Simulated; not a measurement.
# Al₂H (doublet): wave-function methods side by side at distance Al1–Al2 = 5.770 Å, cc-pVDZ, part 2 of 2

Gaussian basis; cc-pVDZ, core rule «outside noble gas», up to 10 orbitals frozen. The steps go on from the part before.

## (11) CASSCF and MRCISD+Q, 3 electrons in 3 orbitals

in.yaml

```yaml
crystal:
  periodic: [false, false, false]
  atoms:
    - {symbol: Al, position_ang: [0.000000, 0.000000, 1.383590]}
    - {symbol: Al, position_ang: [0.000000, 0.000000, -4.386410]}
    - {symbol: H, position_ang: [0.000000, 0.000000, 3.002820]}
basis:
  gaussian: {orbitals: cc-pVDZ}
magnetization: {spin_polarized: false, initial_magnetization: 1}
correlation: {method: fic_mrcisd_q, electrons: outside_noble_gas, active_space: {window: {electrons: 3, orbitals: 3}}}
```

Run with:

```bash
dft run in.yaml --threads 1 --pin off --events-out ev --progress --plain --max-ram 2816MiB --backend cpu
```

Output (excerpt; [...] marks lines left out):

```text
Functional definition: HF
  name "HF"
  cite "Fock, Z. Phys. 61, 126 (1930) doi:10.1007/BF01340294"
  parent pbe
[...]
406 factors; integrals over basis functions are off by at most 1.1e-3 eV
[...]
mean field -13179.13839764 eV, -484.3244029723 hartree, gradient 9.8e-7 eV, S^2 0.750000; 11 other end points of the search recorded, 0 dependent functions left out
reference -13179.13839764 eV, -484.3244029723 hartree; 14, 13 occupied and 27, 28 virtual orbitals, 406 factors
state -13179.60234996 eV, -484.3414529059 hartree
contracted CI cycle   1: correlation 0.00000000 eV, 0.0000000000 hartree, residual 9.54e0 eV
contracted CI cycle   2: correlation -2.58899768 eV, -0.0951439097 hartree, residual 1.75e0 eV
contracted CI cycle   3: correlation -2.70137874 eV, -0.0992738375 hartree, residual 5.68e-1 eV
contracted CI cycle   4: correlation -2.71321428 eV, -0.0997087856 hartree, residual 2.16e-1 eV
[...]
contracted CI cycle   5: correlation -2.80762169 eV, -0.1031781941 hartree, residual 1.21e-1 eV
contracted CI cycle   6: correlation -2.80807234 eV, -0.1031947553 hartree, residual 4.94e-2 eV
contracted CI cycle   7: correlation -2.80814830 eV, -0.1031975464 hartree, residual 1.80e-2 eV
contracted CI cycle   8: correlation -2.80815632 eV, -0.1031978412 hartree, residual 6.68e-3 eV
contracted CI cycle   9: correlation -2.80815757 eV, -0.1031978874 hartree, residual 2.90e-3 eV
contracted CI cycle  10: correlation -2.80815779 eV, -0.1031978953 hartree, residual 1.49e-3 eV
contracted CI cycle  11: correlation -2.80815784 eV, -0.1031978972 hartree, residual 5.43e-4 eV
state -13179.49940246 eV, -484.3376696550 hartree; corrected -13182.66487432 eV, -484.4539986001 hartree
state -13179.49940246 eV, -484.3376696550 hartree; corrected -13182.66487432 eV, -484.4539986001 hartree
WARN: the results are in doubt because another end's mean lies 0.103 eV lower, and its corrected mean 0.043 eV higher
Total energy: -13182.66487432 eV, -484.4539986001 hartree
In doubt: another end's mean lies 0.103 eV lower, and its corrected mean 0.043 eV higher
```

Run time: 3.6 s. Hardware: 1 thread of AMD EPYC 7R13, shared host.

From the report: 5 determinants; active occupations 1.98, 1.00, 0.02. The program marks this result as in doubt; its last lines say why.

## (12) CASSCF and NEVPT2, 3 electrons in 3 orbitals

Changes to in.yaml since step 11:

```diff
@@ -9,2 +9,2 @@
 magnetization: {spin_polarized: false, initial_magnetization: 1}
-correlation: {method: fic_mrcisd_q, electrons: outside_noble_gas, active_space: {window: {electrons: 3, orbitals: 3}}}
+correlation: {method: sc_nevpt2, electrons: outside_noble_gas, active_space: {window: {electrons: 3, orbitals: 3}}}
```

Launched as before.

Output (excerpt; [...] marks lines left out):

```text
Functional definition: HF
  name "HF"
  cite "Fock, Z. Phys. 61, 126 (1930) doi:10.1007/BF01340294"
  parent pbe
[...]
406 factors; integrals over basis functions are off by at most 1.1e-3 eV
[...]
mean field -13179.13839764 eV, -484.3244029723 hartree, gradient 9.8e-7 eV, S^2 0.750000; 11 other end points of the search recorded, 0 dependent functions left out
reference -13179.13839764 eV, -484.3244029723 hartree; 14, 13 occupied and 27, 28 virtual orbitals, 406 factors
state -13179.60234996 eV, -484.3414529059 hartree
state -13179.60234996 eV, -484.3414529059 hartree; corrected -13181.54991670 eV, -484.4130246633 hartree
state -13179.49940246 eV, -484.3376696550 hartree
state -13179.49940246 eV, -484.3376696550 hartree; corrected -13181.49593478 eV, -484.4110408644 hartree
state -13179.60234996 eV, -484.3414529059 hartree; corrected -13181.54991670 eV, -484.4130246633 hartree
[...]
Total energy: -13181.54991670 eV, -484.4130246633 hartree
```

Wall time 3 s (1 thread of AMD EPYC 7R13, shared host).

From the report: 2 determinants; active occupations 1.92, 1.00, 0.08.

## (13) CASSCF and MRCISD+Q, 7 electrons in 9 orbitals

Changes to in.yaml since step 12:

```diff
@@ -9,2 +9,2 @@
 magnetization: {spin_polarized: false, initial_magnetization: 1}
-correlation: {method: sc_nevpt2, electrons: outside_noble_gas, active_space: {window: {electrons: 3, orbitals: 3}}}
+correlation: {method: fic_mrcisd_q, electrons: outside_noble_gas, active_space: {window: {electrons: 7, orbitals: 9}, shells: [{species: Al, l: s, shell: 3}, {species: Al, l: p, shell: 3}, {species: H, l: s, shell: 1}]}}
```

Launched as before.

Output (excerpt; [...] marks lines left out):

```text
Functional definition: HF
  name "HF"
  cite "Fock, Z. Phys. 61, 126 (1930) doi:10.1007/BF01340294"
  parent pbe
[...]
722 factors; integrals over basis functions are off by at most 2.0e-7 eV
[...]
mean field -13179.13842735 eV, -484.3244040644 hartree, gradient 1.3e-6 eV, S^2 0.750000; 11 other end points of the search recorded, 0 dependent functions left out
reference -13179.13842735 eV, -484.3244040644 hartree; 14, 13 occupied and 27, 28 virtual orbitals, 722 factors
state -13180.98695145 eV, -484.3923360718 hartree
contracted CI cycle   1: correlation 0.00000000 eV, 0.0000000000 hartree, residual 7.32e0 eV
contracted CI cycle   2: correlation -1.41914349 eV, -0.0521525614 hartree, residual 1.63e0 eV
contracted CI cycle   3: correlation -1.49374615 eV, -0.0548941584 hartree, residual 4.12e-1 eV
contracted CI cycle   4: correlation -1.49721039 eV, -0.0550214670 hartree, residual 1.16e-1 eV
contracted CI cycle   5: correlation -1.49750163 eV, -0.0550321700 hartree, residual 3.13e-2 eV
contracted CI cycle   6: correlation -1.49752492 eV, -0.0550330258 hartree, residual 1.00e-2 eV
contracted CI cycle   7: correlation -1.49752691 eV, -0.0550330989 hartree, residual 2.67e-3 eV
contracted CI cycle   8: correlation -1.49752706 eV, -0.0550331044 hartree, residual 8.13e-4 eV
state -13180.98695145 eV, -484.3923360718 hartree; corrected -13182.56733590 eV, -484.4504141293 hartree
Total energy: -13182.56733590 eV, -484.4504141293 hartree
Checks for a lower state left out: starts, orbital_swaps
```

Run time: 6.5 s. Hardware: 1 thread of AMD EPYC 7R13, shared host; peak memory 0.39 GiB.

From the report: 2,652 determinants; active occupations 1.98, 1.91, 1.87, 1.00, 0.06, 0.06, 0.04, 0.04, 0.02.

## (14) CASSCF and NEVPT2, 7 electrons in 9 orbitals

in.yaml

```yaml
crystal:
  periodic: [false, false, false]
  atoms:
    - {symbol: Al, position_ang: [0.000000, 0.000000, 1.383590]}
    - {symbol: Al, position_ang: [0.000000, 0.000000, -4.386410]}
    - {symbol: H, position_ang: [0.000000, 0.000000, 3.002820]}
basis:
  gaussian: {orbitals: cc-pVDZ}
magnetization: {spin_polarized: false, initial_magnetization: 1}
correlation: {method: sc_nevpt2, electrons: outside_noble_gas, active_space: {window: {electrons: 7, orbitals: 9}, shells: [{species: Al, l: s, shell: 3}, {species: Al, l: p, shell: 3}, {species: H, l: s, shell: 1}]}}
```

Launched as before.

Output (excerpt; [...] marks lines left out):

```text
Functional definition: HF
  name "HF"
  cite "Fock, Z. Phys. 61, 126 (1930) doi:10.1007/BF01340294"
  parent pbe
[...]
722 factors; integrals over basis functions are off by at most 2.0e-7 eV
[...]
mean field -13179.13842735 eV, -484.3244040644 hartree, gradient 1.3e-6 eV, S^2 0.750000; 11 other end points of the search recorded, 0 dependent functions left out
reference -13179.13842735 eV, -484.3244040644 hartree; 14, 13 occupied and 27, 28 virtual orbitals, 722 factors
state -13180.98695145 eV, -484.3923360718 hartree
state -13180.98695145 eV, -484.3923360718 hartree; corrected -13181.99745468 eV, -484.4294713809 hartree
Total energy: -13181.99745468 eV, -484.4294713809 hartree
Checks for a lower state left out: starts, orbital_swaps
```

It took 4.5 s on 1 thread of AMD EPYC 7R13, shared host.

From the report: 2,652 determinants; active occupations 1.98, 1.91, 1.87, 1.00, 0.06, 0.06, 0.04, 0.04, 0.02.

## (15) Full CI

in.yaml

```yaml
crystal:
  periodic: [false, false, false]
  atoms:
    - {symbol: Al, position_ang: [0.000000, 0.000000, 1.383590]}
    - {symbol: Al, position_ang: [0.000000, 0.000000, -4.386410]}
    - {symbol: H, position_ang: [0.000000, 0.000000, 3.002820]}
basis:
  gaussian: {orbitals: cc-pVDZ}
magnetization: {spin_polarized: false, initial_magnetization: 1}
correlation: {method: fci, electrons: outside_noble_gas}
```

Run with:

```bash
dft run in.yaml --threads 2 --pin off --events-out ev --progress --plain --max-ram 16896MiB --backend cuda --devices 0, --max-vram 18GiB
```

Output (excerpt; [...] marks lines left out):

```text
Functional definition: HF
  name "HF"
  cite "Fock, Z. Phys. 61, 126 (1930) doi:10.1007/BF01340294"
  parent pbe
[...]
722 factors; integrals over basis functions are off by at most 2.0e-7 eV
[...]
mean field -13179.13842735 eV, -484.3244040644 hartree, gradient 1.3e-6 eV, S^2 0.750000; 11 other end points of the search recorded, 0 dependent functions left out
[...]
determinant -13179.13842735 eV, -484.3244040644 hartree, with singles and doubles -13182.51278752 eV, -484.4484095133 hartree
determinant -13179.08700912 eV, -484.3225144793 hartree, with singles and doubles -13182.47640859 eV, -484.4470726122 hartree
determinant -13179.13842735 eV, -484.3244040644 hartree, with singles and doubles -13182.51236899 eV, -484.4483941324 hartree
determinant -13179.08700912 eV, -484.3225144793 hartree, with singles and doubles -13182.47635810 eV, -484.4470707569 hartree
10 core orbitals not correlated: weight in the atoms' cores, before any rotation towards them, 1.000 or more for the frozen orbitals, at most 0.000 for the correlated occupied ones
reference -13179.13842735 eV, -484.3244040644 hartree; 4, 3 occupied and 27, 28 virtual orbitals, 722 factors
state -13182.58327655 eV, -484.4509999372 hartree
Total energy: -13182.58327655 eV, -484.4509999372 hartree
```

Run time: 13 s. Hardware: 1 × H100 (card shared with other runs) with 2 threads of AMD EPYC 7R13, shared host; peak host memory 0.88 GiB.

From the report: 35,359,296 determinants, symmetry B2.

## (16) How many determinants matter

Natural occupations of the FCI state about the gap (report; correlated orbitals 1 to 10): 1.955, 1.886, 1.869, 0.980, 0.055, 0.055, 0.045, 0.045, 0.028, 0.013. The count of effectively unpaired electrons, Σ n²(2 − n)², is 1.16; a single determinant of this spin has 1.

## (17) Misses and costs

The yardstick is full CI for this spin, exact in this basis with these frozen cores. Rows without a time come out of other runs: HF, MP2 and CCSD of CCSD(T), CCSDT of CCSDT(Q), CASSCF and MRCISD of the multireference runs.

Differences are taken before rounding.

```tsv
method	energy from the lowest RHF (meV)	from FCI (meV)	time
RHF	0.0	+3444.9	
UHF	-102.0	+3342.9	1.6 s
RMP2	-2334.2	+1110.6	
UMP2	-2256.4	+1188.5	
CISD	-3108.0	+336.9	1.1 s
RCCSD	-3374.0	+70.9	
UCCSD	-3377.1	+67.8	
RCCSD(T)	-3423.5	+21.4	4.5 s
UCCSD(T)	-3423.8	+21.1	10 s
BCCD(T)	-3423.6	+21.3	3.2 s
RCCSDT	-3443.7	+1.2	
UCCSDT	-3443.6	+1.3	
RCCSDT(Q)	-3444.6	+0.2	8 s
UCCSDT(Q)	-3444.5	+0.3	21 s
RCCSDTQ	-3444.9	-0.1	14 s (GPU)
UCCSDTQ	-3444.9	0.0	44 s (GPU)
CASSCF pair	-464.0	+2980.9	
NEVPT2 pair	-2411.5	+1033.4	3 s
CASSCF valence	-1848.6	+1596.3	
NEVPT2 valence	-2859.1	+585.8	4.5 s
MRCISD valence	-3346.1	+98.8	
MRCISD+Q valence	-3428.9	+15.9	6.5 s
FCI	-3444.9	0	13 s (GPU)
```

Some runs used a GPU and others CPU threads alone; cost is compared among the CPU runs only.

Among the levels timed on like hardware, those that no quicker one beats, quickest first: CISD (1.1 s, +336.9 meV); BCCD(T) (3.2 s, +21.3 meV); MRCISD+Q valence (6.5 s, +15.9 meV); RCCSDT(Q) (8 s, +0.2 meV).

Not comparable, so not listed: CASSCF and MRCISD+Q, 3 electrons in 3 orbitals (they don't share determinant, frozen orbitals or solution with the rows shown, or repeat one).

## (18) What came out

The summary covers parts 1 to 2.

```
                         quantity                                                                                                  value
         FCI below the RHF energy                                                                                             -3.4449 eV
                    RMP2 from FCI                                                                                            +1110.6 meV
                    UMP2 from FCI                                                                                            +1188.5 meV
                   RCCSD from FCI                                                                                              +70.9 meV
                RCCSD(T) from FCI                                                                                              +21.4 meV
                UCCSD(T) from FCI                                                                                              +21.1 meV
               RCCSDT(Q) from FCI                                                                                               +0.2 meV
               UCCSDT(Q) from FCI                                                                                               +0.3 meV
             NEVPT2 pair from FCI                                                                                            +1033.4 meV
          NEVPT2 valence from FCI                                                                                             +585.8 meV
        MRCISD+Q valence from FCI                                                                                              +15.9 meV
levels within 1 kcal/mol (43 meV)  RCCSD(T), UCCSD(T), BCCD(T), RCCSDT, UCCSDT, RCCSDT(Q), UCCSDT(Q), RCCSDTQ, UCCSDTQ, MRCISD+Q valence
                    T1 diagnostic                                                                                                  0.020
   effectively unpaired electrons                                                                                                   1.16
```

**Reading.** RCCSD(T) misses by +21.4 meV, 0.6 % of the correlation energy. One determinant dominates. Of the multireference levels listed MRCISD+Q valence comes nearest in total energy (+15.9 meV), which doesn't show that its space is the better one. These misses are within one basis, not against nature; the frozen cores of restricted and unrestricted runs differ, which can shift their rows.

RCCSDT(Q) reaches 0.2 meV from the reference in 8 s; the quickest level in the cost chart, CISD, takes 1.1 s and misses by 336.9 meV.
